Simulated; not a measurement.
Question: BeTe (zinc blende, space group No. 216) is relaxed with plane-wave PAW PBE. What lattice parameters of the conventional cell result?

Answer: a = 5.664 Å.

Question: Is it a metal or does it have a gap at this level?

Answer: A gap of 2.03 eV, indirect.

Measured, for comparison: gap (eV) 2.80 [temperature not stated; as given in arXiv:1807.05623] against 2.03 (no spin–orbit coupling); a (Å) 5.626 [temperature not stated; as given in Fabio Bernardini, Maria Peressi, Vincenzo Fiorentini, Physical review. B, Condensed matter (2000), arXiv:cond-mat/0007180] against 5.664. The calculation is for a static lattice.

Space group F-43m (zinc blende). Symmetry was held in the PBE relaxation. Scalar-relativistic: spin–orbit coupling is off unless named, which matters more the heavier the elements.

Potentials: the later of the program's two PAW sets.
